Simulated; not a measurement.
# NaH₂+ (triplet): PBE, r2SCAN, PBE0, B3LYP, BHLYP, wB97M-V, B2PLYP, RPA-PBE over vertical gaps between states and displaced geometries, cc-pVQZ

How well do these functionals follow the top wave-function level for NaH₂+ (triplet) over vertical gaps between states and displaced geometries?

Computed with an electronic-structure code, Gaussian basis. Level: cc-pVQZ, all electrons in the functionals, frozen cores in the correlation of double hybrids and RPA.

To be run: PBE, r2SCAN, PBE0, B3LYP, BHLYP, wB97M-V, B2PLYP, RPA-PBE, at charge 1, triplet; charge 1, singlet; displaced geometry v1; displaced geometry v2 (not every functional at every point).

23 further runs of the same task are left out: 4 for a known fault of the program, 10 that didn't finish, 9 set aside as unsound or not needed. Runs told in other sessions of the task aren't counted.

## (1) The system

The geometry is a PBE0/def2-TZVP stationary point (not a proven minimum).

3 atoms, charge 1, spin multiplicity 3.

Atoms are counted from 1 here; the program's logs count them from 0.

No contacts short enough for the rule that draws bonds.

No dispersion term is added; wB97M-V holds VV10 nonlocal correlation. B3LYP takes the VWN-RPA correlation.

The geometry shown and the zero of energy belong to the point charge 1, triplet. The yardstick, UCCSD(T), and other wave-function levels (R restricted, U unrestricted, valence and pair active spaces) come from earlier runs.

## (2) PBE, charge 1, triplet

in.yaml reads:

```yaml
crystal:
  periodic: [false, false, false]
  atoms:
    - {symbol: Na, position_ang: [0.000000, 0.000000, 0.000000]}
    - {symbol: H, position_ang: [0.000000, 0.000000, -2.627400]}
    - {symbol: H, position_ang: [0.000000, 0.000000, 2.627400]}
basis:
  gaussian: {orbitals: cc-pVQZ}
total_charge: 1
magnetization: {spin_polarized: true, initial_magnetization: 2}
hamiltonian: {xc: {name: PBE}}
output: {orbitals: {seedname: orbitals}}
```

Command:

```
> dft run in.yaml --threads 1 --pin off --events-out ev --progress --plain --max-ram 2393MiB
```

Log:

```text
Functional definition: PBE
  name "PBE"
  cite "Perdew, Burke & Ernzerhof, Phys. Rev. Lett. 77, 3865 (1996) doi:10.1103/PhysRevLett.77.3865"
  parent pbe
  parameter kappa = 0.804
  parameter beta = 0.06672455060314922
  exchange = pbe_x(kappa = kappa, mu = beta*pi^2/3)
  correlation = pbe_c(beta = beta)
393 factors; their error is unknown
mean field evaluation 1: about -4434.7058 eV, gradient 4.1e0 eV
mean field evaluation 2: about -4434.8757 eV, gradient 1.2e0 eV
mean field evaluation 4: about -4434.8697 eV, gradient 7.8e-2 eV
mean field evaluation 8: about -4434.8697 eV, gradient 1.1e-4 eV
mean field -4434.86973791 eV, -162.9784568054 hartree, gradient 6.6e-6 eV, S^2 2.000003; 0 other end points of the search recorded, 0 dependent functions left out
reference -4434.86979301 eV, -162.9784588303 hartree; 7, 5 occupied and 112, 114 virtual orbitals, 393 factors
Total energy: -4434.86979301 eV, -162.9784588303 hartree
```

It took 1.8 s on 1 thread of Intel Xeon at 2.60GHz, shared host.

From the report: ⟨S²⟩ of the determinant 2.000 (pure triplet: 2.00).

## (3) PBE, charge 1, singlet

in.yaml: that of step 2 with these lines changed.

```diff
@@ -9,3 +9,3 @@
 total_charge: 1
-magnetization: {spin_polarized: true, initial_magnetization: 2}
+magnetization: {spin_polarized: true, initial_magnetization: 0}
 hamiltonian: {xc: {name: PBE}}
```

The command is unchanged.

Log (excerpt; [...] marks lines left out):

```text
Functional definition: PBE
  name "PBE"
  cite "Perdew, Burke & Ernzerhof, Phys. Rev. Lett. 77, 3865 (1996) doi:10.1103/PhysRevLett.77.3865"
  parent pbe
[...]
393 factors; their error is unknown
[...]
mean field -4434.87037590 eV, -162.9784802511 hartree, gradient 8.1e-6 eV, S^2 0.999595; 8 other end points of the search recorded, 0 dependent functions left out
reference -4434.87043006 eV, -162.9784822414 hartree; 6, 6 occupied and 113, 113 virtual orbitals, 393 factors
Total energy: -4434.87043006 eV, -162.9784822414 hartree
```

Run time: 7 s. Hardware: 1 thread of Intel Xeon at 2.60GHz, shared host.

From the report: ⟨S²⟩ of the determinant 1.000 (pure singlet: 0.00). The determinant of PBE (⟨S²⟩ 1.00) is far from a pure spin state, so its energy mixes those of several spin states; that is harmless only where they are near-degenerate.

From charge 1, triplet: -0.6 meV.

## (4) PBE, displaced geometry v1

in.yaml reads:

```yaml
crystal:
  periodic: [false, false, false]
  atoms:
    - {symbol: Na, position_ang: [-0.015433, -0.009008, 0.021640]}
    - {symbol: H, position_ang: [-0.016266, -0.025151, -2.616913]}
    - {symbol: H, position_ang: [0.031698, 0.034159, 2.595273]}
basis:
  gaussian: {orbitals: cc-pVQZ}
total_charge: 1
magnetization: {spin_polarized: true, initial_magnetization: 2}
hamiltonian: {xc: {name: PBE}}
output: {orbitals: {seedname: orbitals}}
```

The command is unchanged.

Log (excerpt; [...] marks lines left out):

```text
Functional definition: PBE
  name "PBE"
  cite "Perdew, Burke & Ernzerhof, Phys. Rev. Lett. 77, 3865 (1996) doi:10.1103/PhysRevLett.77.3865"
  parent pbe
[...]
393 factors; their error is unknown
[...]
mean field -4434.86927033 eV, -162.9784396223 hartree, gradient 8.2e-6 eV, S^2 2.000003; 0 other end points of the search recorded, 0 dependent functions left out
reference -4434.86932526 eV, -162.9784416407 hartree; 7, 5 occupied and 112, 114 virtual orbitals, 393 factors
Total energy: -4434.86932526 eV, -162.9784416407 hartree
```

Wall time 1.8 s (1 thread of Intel Xeon at 2.60GHz, shared host).

From the report: ⟨S²⟩ of the determinant 2.000 (pure triplet: 2.00).

From charge 1, triplet: +0.5 meV.

## (5) PBE, displaced geometry v2

in.yaml reads:

```yaml
crystal:
  periodic: [false, false, false]
  atoms:
    - {symbol: Na, position_ang: [0.084376, 0.005225, -0.005002]}
    - {symbol: H, position_ang: [-0.080498, 0.013599, -2.620809]}
    - {symbol: H, position_ang: [-0.003878, -0.018825, 2.625811]}
basis:
  gaussian: {orbitals: cc-pVQZ}
total_charge: 1
magnetization: {spin_polarized: true, initial_magnetization: 2}
hamiltonian: {xc: {name: PBE}}
output: {orbitals: {seedname: orbitals}}
```

The command is unchanged.

Log (excerpt; [...] marks lines left out):

```text
Functional definition: PBE
  name "PBE"
  cite "Perdew, Burke & Ernzerhof, Phys. Rev. Lett. 77, 3865 (1996) doi:10.1103/PhysRevLett.77.3865"
  parent pbe
[...]
393 factors; their error is unknown
[...]
mean field -4434.86969383 eV, -162.9784551854 hartree, gradient 6.7e-6 eV, S^2 2.000003; 0 other end points of the search recorded, 0 dependent functions left out
reference -4434.86974888 eV, -162.9784572088 hartree; 7, 5 occupied and 112, 114 virtual orbitals, 393 factors
Total energy: -4434.86974888 eV, -162.9784572088 hartree
```

It took 1.8 s on 1 thread of Intel Xeon at 2.60GHz, shared host.

From the report: ⟨S²⟩ of the determinant 2.000 (pure triplet: 2.00).

From charge 1, triplet: 0.0 meV.

## (6) r2SCAN, charge 1, triplet

in.yaml reads:

```yaml
crystal:
  periodic: [false, false, false]
  atoms:
    - {symbol: Na, position_ang: [0.000000, 0.000000, 0.000000]}
    - {symbol: H, position_ang: [0.000000, 0.000000, -2.627400]}
    - {symbol: H, position_ang: [0.000000, 0.000000, 2.627400]}
basis:
  gaussian: {orbitals: cc-pVQZ}
total_charge: 1
magnetization: {spin_polarized: true, initial_magnetization: 2}
hamiltonian: {xc: {name: r2SCAN}}
```

Same command.

Log (excerpt; [...] marks lines left out):

```text
Functional definition: r2SCAN
  name "r2SCAN"
  cite "Furness, Kaplan, Ning, Perdew & Sun, J. Phys. Chem. Lett. 11, 8208 (2020) doi:10.1021/acs.jpclett.0c02405"
  cite "Furness, Kaplan, Ning, Perdew & Sun, J. Phys. Chem. Lett. 11, 9248 (2020) doi:10.1021/acs.jpclett.0c03077"
  parent r2scan
[...]
393 factors; their error is unknown
[...]
mean field -4437.33896924 eV, -163.0691993832 hartree, gradient 2.1e-5 eV, S^2 2.000005; 0 other end points of the search recorded, 0 dependent functions left out
reference -4437.33898700 eV, -163.0692000358 hartree; 7, 5 occupied and 112, 114 virtual orbitals, 393 factors
Total energy: -4437.33898700 eV, -163.0692000358 hartree
```

Run time: 2.4 s. Hardware: 1 thread of Intel Xeon at 2.60GHz, shared host.

From the report: ⟨S²⟩ of the determinant 2.000 (pure triplet: 2.00).

## (7) r2SCAN, charge 1, singlet

in.yaml: that of step 6 with these lines changed.

```diff
@@ -9,3 +9,4 @@
 total_charge: 1
-magnetization: {spin_polarized: true, initial_magnetization: 2}
+magnetization: {spin_polarized: true, initial_magnetization: 0}
 hamiltonian: {xc: {name: r2SCAN}}
+output: {forces: true}
```

Same command.

Log:

```text
Functional definition: r2SCAN
  name "r2SCAN"
  cite "Furness, Kaplan, Ning, Perdew & Sun, J. Phys. Chem. Lett. 11, 8208 (2020) doi:10.1021/acs.jpclett.0c02405"
  cite "Furness, Kaplan, Ning, Perdew & Sun, J. Phys. Chem. Lett. 11, 9248 (2020) doi:10.1021/acs.jpclett.0c03077"
  parent r2scan
  parameter k0 = 0.174
  parameter k1 = 0.065
  parameter a1 = 4.9479
  exchange = r2scan_x(k0 = k0, k1 = k1, a1 = a1)
  correlation = r2scan_c
393 factors; their error is unknown
mean field evaluation 1: about -4434.7809 eV, gradient 3.0e0 eV
mean field evaluation 2: about -4434.8870 eV, gradient 7.3e-1 eV
mean field evaluation 4: about -4432.1655 eV, gradient 1.4e1 eV
mean field evaluation 8: about -4434.8910 eV, gradient 5.0e-3 eV
mean field evaluation 16: about -4436.9176 eV, gradient 2.7e0 eV
mean field evaluation 32: about -4434.8909 eV, gradient 6.5e-2 eV
mean field -4437.33949213 eV, -163.0692185992 hartree, gradient 2.9e-5 eV, S^2 0.999699; 8 other end points of the search recorded, 0 dependent functions left out
the calculation of the forces begins
reference -4437.33951003 eV, -163.0692192569 hartree; 6, 6 occupied and 113, 113 virtual orbitals, 393 factors
Total energy: -4437.33951003 eV, -163.0692192569 hartree
Atom 0 at     0.000000     0.000000     0.000000 Å, force    -0.000000    -0.000000     0.000000 eV/Å
Atom 1 at     0.000000     0.000000    -2.627400 Å, force     0.000000     0.000000     0.014600 eV/Å
Atom 2 at     0.000000     0.000000     2.627400 Å, force     0.000000     0.000000    -0.014600 eV/Å
Dipole moment:    -0.000000    -0.000000     0.000000 e Å
```

Wall time 10 s (1 thread of Intel Xeon at 2.60GHz, shared host).

From the report: ⟨S²⟩ of the determinant 1.000 (pure singlet: 0.00). The determinant of r2SCAN (⟨S²⟩ 1.00) is far from a pure spin state, so its energy mixes those of several spin states; that is harmless only where they are near-degenerate.

From charge 1, triplet: -0.5 meV.

## (8) r2SCAN, displaced geometry v1

in.yaml reads:

```yaml
crystal:
  periodic: [false, false, false]
  atoms:
    - {symbol: Na, position_ang: [-0.015433, -0.009008, 0.021640]}
    - {symbol: H, position_ang: [-0.016266, -0.025151, -2.616913]}
    - {symbol: H, position_ang: [0.031698, 0.034159, 2.595273]}
basis:
  gaussian: {orbitals: cc-pVQZ}
total_charge: 1
magnetization: {spin_polarized: true, initial_magnetization: 2}
hamiltonian: {xc: {name: r2SCAN}}
```

Launched as before.

Log (excerpt; [...] marks lines left out):

```text
Functional definition: r2SCAN
  name "r2SCAN"
  cite "Furness, Kaplan, Ning, Perdew & Sun, J. Phys. Chem. Lett. 11, 8208 (2020) doi:10.1021/acs.jpclett.0c02405"
  cite "Furness, Kaplan, Ning, Perdew & Sun, J. Phys. Chem. Lett. 11, 9248 (2020) doi:10.1021/acs.jpclett.0c03077"
  parent r2scan
[...]
393 factors; their error is unknown
[...]
mean field -4437.33903983 eV, -163.0692019773 hartree, gradient 2.1e-5 eV, S^2 2.000006; 0 other end points of the search recorded, 0 dependent functions left out
reference -4437.33905747 eV, -163.0692026255 hartree; 7, 5 occupied and 112, 114 virtual orbitals, 393 factors
Total energy: -4437.33905747 eV, -163.0692026255 hartree
```

It took 2.4 s on 1 thread of Intel Xeon at 2.60GHz, shared host.

From the report: ⟨S²⟩ of the determinant 2.000 (pure triplet: 2.00).

From charge 1, triplet: -0.1 meV.

## (9) r2SCAN, displaced geometry v2

in.yaml reads:

```yaml
crystal:
  periodic: [false, false, false]
  atoms:
    - {symbol: Na, position_ang: [0.084376, 0.005225, -0.005002]}
    - {symbol: H, position_ang: [-0.080498, 0.013599, -2.620809]}
    - {symbol: H, position_ang: [-0.003878, -0.018825, 2.625811]}
basis:
  gaussian: {orbitals: cc-pVQZ}
total_charge: 1
magnetization: {spin_polarized: true, initial_magnetization: 2}
hamiltonian: {xc: {name: r2SCAN}}
```

Launched as before.

Log (excerpt; [...] marks lines left out):

```text
Functional definition: r2SCAN
  name "r2SCAN"
  cite "Furness, Kaplan, Ning, Perdew & Sun, J. Phys. Chem. Lett. 11, 8208 (2020) doi:10.1021/acs.jpclett.0c02405"
  cite "Furness, Kaplan, Ning, Perdew & Sun, J. Phys. Chem. Lett. 11, 9248 (2020) doi:10.1021/acs.jpclett.0c03077"
  parent r2scan
[...]
393 factors; their error is unknown
[...]
mean field -4437.33895277 eV, -163.0691987780 hartree, gradient 2.4e-5 eV, S^2 2.000005; 0 other end points of the search recorded, 0 dependent functions left out
reference -4437.33897051 eV, -163.0691994297 hartree; 7, 5 occupied and 112, 114 virtual orbitals, 393 factors
Total energy: -4437.33897051 eV, -163.0691994297 hartree
```

Run time: 2.4 s. Hardware: 1 thread of Intel Xeon at 2.60GHz, shared host.

From the report: ⟨S²⟩ of the determinant 2.000 (pure triplet: 2.00).

From charge 1, triplet: 0.0 meV.

## (10) PBE0, charge 1, triplet

in.yaml reads:

```yaml
crystal:
  periodic: [false, false, false]
  atoms:
    - {symbol: Na, position_ang: [0.000000, 0.000000, 0.000000]}
    - {symbol: H, position_ang: [0.000000, 0.000000, -2.627400]}
    - {symbol: H, position_ang: [0.000000, 0.000000, 2.627400]}
basis:
  gaussian: {orbitals: cc-pVQZ}
total_charge: 1
magnetization: {spin_polarized: true, initial_magnetization: 2}
hamiltonian: {xc: {name: PBE0}}
output: {orbitals: {seedname: orbitals}}
```

Same command.

Log (excerpt; [...] marks lines left out):

```text
Functional definition: PBE0
  name "PBE0"
  cite "Adamo & Barone, J. Chem. Phys. 110, 6158 (1999) doi:10.1063/1.478522"
  cite "Perdew, Burke & Ernzerhof, Phys. Rev. Lett. 77, 3865 (1996) doi:10.1103/PhysRevLett.77.3865"
  parent pbe
[...]
393 factors; their error is unknown
[...]
mean field -4435.37555500 eV, -162.9970452407 hartree, gradient 1.4e-5 eV, S^2 2.000002; 0 other end points of the search recorded, 0 dependent functions left out
reference -4435.37559315 eV, -162.9970466426 hartree; 7, 5 occupied and 112, 114 virtual orbitals, 393 factors
Total energy: -4435.37559315 eV, -162.9970466426 hartree
```

Wall time 1.9 s (1 thread of Intel Xeon at 2.60GHz, shared host).

From the report: ⟨S²⟩ of the determinant 2.000 (pure triplet: 2.00).

## (11) PBE0, charge 1, singlet

in.yaml: that of step 10 with these lines changed.

```diff
@@ -9,4 +9,4 @@
 total_charge: 1
-magnetization: {spin_polarized: true, initial_magnetization: 2}
+magnetization: {spin_polarized: true, initial_magnetization: 0}
 hamiltonian: {xc: {name: PBE0}}
-output: {orbitals: {seedname: orbitals}}
+output: {forces: true, orbitals: {seedname: orbitals}}
```

Launched as before.

Log (excerpt; [...] marks lines left out):

```text
Functional definition: PBE0
  name "PBE0"
  cite "Adamo & Barone, J. Chem. Phys. 110, 6158 (1999) doi:10.1063/1.478522"
  cite "Perdew, Burke & Ernzerhof, Phys. Rev. Lett. 77, 3865 (1996) doi:10.1103/PhysRevLett.77.3865"
  parent pbe
[...]
393 factors; their error is unknown
[...]
mean field -4435.37595548 eV, -162.9970599580 hartree, gradient 1.7e-5 eV, S^2 0.999808; 4 other end points of the search recorded, 0 dependent functions left out
[...]
reference -4435.37599295 eV, -162.9970613351 hartree; 6, 6 occupied and 113, 113 virtual orbitals, 393 factors
Total energy: -4435.37599295 eV, -162.9970613351 hartree
Atom 0 at     0.000000     0.000000     0.000000 Å, force    -0.000000    -0.000000    -0.000000 eV/Å
Atom 1 at     0.000000     0.000000    -2.627400 Å, force     0.000000     0.000000     0.004627 eV/Å
Atom 2 at     0.000000     0.000000     2.627400 Å, force     0.000000     0.000000    -0.004627 eV/Å
Dipole moment:    -0.000000    -0.000000    -0.000000 e Å
```

Wall time 4.9 s (1 thread of Intel Xeon at 2.60GHz, shared host).

From the report: ⟨S²⟩ of the determinant 1.000 (pure singlet: 0.00). The determinant of PBE0 (⟨S²⟩ 1.00) is far from a pure spin state, so its energy mixes those of several spin states; that is harmless only where they are near-degenerate.

From charge 1, triplet: -0.4 meV.

## (12) PBE0, displaced geometry v1

in.yaml reads:

```yaml
crystal:
  periodic: [false, false, false]
  atoms:
    - {symbol: Na, position_ang: [-0.015433, -0.009008, 0.021640]}
    - {symbol: H, position_ang: [-0.016266, -0.025151, -2.616913]}
    - {symbol: H, position_ang: [0.031698, 0.034159, 2.595273]}
basis:
  gaussian: {orbitals: cc-pVQZ}
total_charge: 1
magnetization: {spin_polarized: true, initial_magnetization: 2}
hamiltonian: {xc: {name: PBE0}}
output: {orbitals: {seedname: orbitals}}
```

Same command.

Log (excerpt; [...] marks lines left out):

```text
Functional definition: PBE0
  name "PBE0"
  cite "Adamo & Barone, J. Chem. Phys. 110, 6158 (1999) doi:10.1063/1.478522"
  cite "Perdew, Burke & Ernzerhof, Phys. Rev. Lett. 77, 3865 (1996) doi:10.1103/PhysRevLett.77.3865"
  parent pbe
[...]
393 factors; their error is unknown
[...]
mean field -4435.37518092 eV, -162.9970314935 hartree, gradient 1.6e-5 eV, S^2 2.000002; 0 other end points of the search recorded, 0 dependent functions left out
reference -4435.37521903 eV, -162.9970328939 hartree; 7, 5 occupied and 112, 114 virtual orbitals, 393 factors
Total energy: -4435.37521903 eV, -162.9970328939 hartree
```

Run time: 1.8 s. Hardware: 1 thread of Intel Xeon at 2.60GHz, shared host.

From the report: ⟨S²⟩ of the determinant 2.000 (pure triplet: 2.00).

From charge 1, triplet: +0.4 meV.

## (13) PBE0, displaced geometry v2

in.yaml reads:

```yaml
crystal:
  periodic: [false, false, false]
  atoms:
    - {symbol: Na, position_ang: [0.084376, 0.005225, -0.005002]}
    - {symbol: H, position_ang: [-0.080498, 0.013599, -2.620809]}
    - {symbol: H, position_ang: [-0.003878, -0.018825, 2.625811]}
basis:
  gaussian: {orbitals: cc-pVQZ}
total_charge: 1
magnetization: {spin_polarized: true, initial_magnetization: 2}
hamiltonian: {xc: {name: PBE0}}
output: {orbitals: {seedname: orbitals}}
```

Launched as before.

Log (excerpt; [...] marks lines left out):

```text
Functional definition: PBE0
  name "PBE0"
  cite "Adamo & Barone, J. Chem. Phys. 110, 6158 (1999) doi:10.1063/1.478522"
  cite "Perdew, Burke & Ernzerhof, Phys. Rev. Lett. 77, 3865 (1996) doi:10.1103/PhysRevLett.77.3865"
  parent pbe
[...]
393 factors; their error is unknown
[...]
mean field -4435.37552725 eV, -162.9970442208 hartree, gradient 1.4e-5 eV, S^2 2.000002; 0 other end points of the search recorded, 0 dependent functions left out
reference -4435.37556536 eV, -162.9970456214 hartree; 7, 5 occupied and 112, 114 virtual orbitals, 393 factors
Total energy: -4435.37556536 eV, -162.9970456214 hartree
```

Run time: 1.9 s. Hardware: 1 thread of Intel Xeon at 2.60GHz, shared host.

From the report: ⟨S²⟩ of the determinant 2.000 (pure triplet: 2.00).

From charge 1, triplet: 0.0 meV.

Orbitals, density, ELF and potential are computed afterwards from the orbital file.

Frontier orbitals at PBE0/cc-pVQZ (alpha spin), with the share of their density that lies nearest to each atom:

| orbital | energy (eV) | lies on |
| --- | --- | --- |
| HOMO | -14.63 | H3 62 %; H2 35 % |
| LUMO | -6.14 | Na1 78 %; H2, H3 about 11 % each |

ELF in a plane through or near 3 of the atoms.

Values, 10 rows by 14 columns:
```
0.00 0.00 0.00 0.00 0.00 0.00 0.00 0.00 0.00 0.00 0.00 0.00 0.00 0.00
0.00 0.00 0.00 0.00 0.01 0.00 0.00 0.00 0.00 0.00 0.01 0.00 0.00 0.00
0.00 0.00 0.09 0.70 0.76 0.01 0.00 0.01 0.00 0.40 0.78 0.35 0.00 0.00
0.00 0.00 0.77 1.00 1.00 0.02 0.08 0.25 0.00 0.86 1.00 0.96 0.12 0.00
0.00 0.02 0.99 1.00 1.00 0.04 0.62 0.83 0.04 0.97 1.00 1.00 0.61 0.00
0.00 0.04 1.00 1.00 1.00 0.07 0.69 0.82 0.04 0.99 1.00 1.00 0.74 0.00
0.00 0.01 0.98 1.00 1.00 0.11 0.16 0.43 0.01 0.99 1.00 1.00 0.45 0.00
0.00 0.00 0.41 0.95 0.96 0.09 0.00 0.01 0.01 0.84 0.99 0.77 0.02 0.00
0.00 0.00 0.01 0.24 0.31 0.01 0.00 0.00 0.00 0.14 0.34 0.07 0.00 0.00
0.00 0.00 0.00 0.00 0.00 0.00 0.00 0.00 0.00 0.00 0.00 0.00 0.00 0.00
```
The map spans 10.5 Å across and 5.4 Å up, centred on the molecule. Atoms in the plane (x, y in Å): Na1 (0.0, 0.1), H2 (2.6, 0.0), H3 (-2.6, 0.0).

On the surface of density 0.002 e/bohr³ the electrostatic potential runs from 4.59 to 11.30 V.

The spin density lies nearest to H2, H3 about 48 % each.

## (14) B3LYP, charge 1, triplet

in.yaml reads:

```yaml
crystal:
  periodic: [false, false, false]
  atoms:
    - {symbol: Na, position_ang: [0.000000, 0.000000, 0.000000]}
    - {symbol: H, position_ang: [0.000000, 0.000000, -2.627400]}
    - {symbol: H, position_ang: [0.000000, 0.000000, 2.627400]}
basis:
  gaussian: {orbitals: cc-pVQZ}
total_charge: 1
magnetization: {spin_polarized: true, initial_magnetization: 2}
hamiltonian: {xc: {name: B3LYP}}
```

Same command.

Log (excerpt; [...] marks lines left out):

```text
Functional definition: B3LYP
  name "B3LYP"
  cite "Stephens, Devlin, Chabalowski & Frisch, J. Phys. Chem. 98, 11623 (1994) doi:10.1021/j100096a001"
  cite "Becke, Phys. Rev. A 38, 3098 (1988) doi:10.1103/PhysRevA.38.3098"
  cite "Lee, Yang & Parr, Phys. Rev. B 37, 785 (1988) doi:10.1103/PhysRevB.37.785"
  cite "Vosko, Wilk & Nusair, Can. J. Phys. 58, 1200 (1980) doi:10.1139/p80-159"
[...]
393 factors; their error is unknown
[...]
mean field -4438.48528212 eV, -163.1113256047 hartree, gradient 1.0e-5 eV, S^2 2.000006; 0 other end points of the search recorded, 0 dependent functions left out
reference -4438.48554247 eV, -163.1113351722 hartree; 7, 5 occupied and 112, 114 virtual orbitals, 393 factors
Total energy: -4438.48554247 eV, -163.1113351722 hartree
```

Wall time 1.8 s (1 thread of Intel Xeon at 2.60GHz, shared host).

From the report: ⟨S²⟩ of the determinant 2.000 (pure triplet: 2.00).

(Part 1 of 3 ends here.)
